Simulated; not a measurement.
V3Si (A15 (Cr3Si type), Pm-3n) is relaxed with PBEsol in a plane-wave PAW code. What lattice parameters of the conventional cell result?

a = 4.649 Å.

Is it a metal or does it have a gap at this level?

No gap at this level.

Measured, for comparison: a (Å) 4.724 [temperature not stated; as given in arXiv:2309.11055] against 4.649. The calculation is for a static lattice.

The cell was relaxed with PBEsol under the symmetry of its start. The workflow began spin-polarised and lost its moments.

Potentials: the later of the program's two PAW sets.
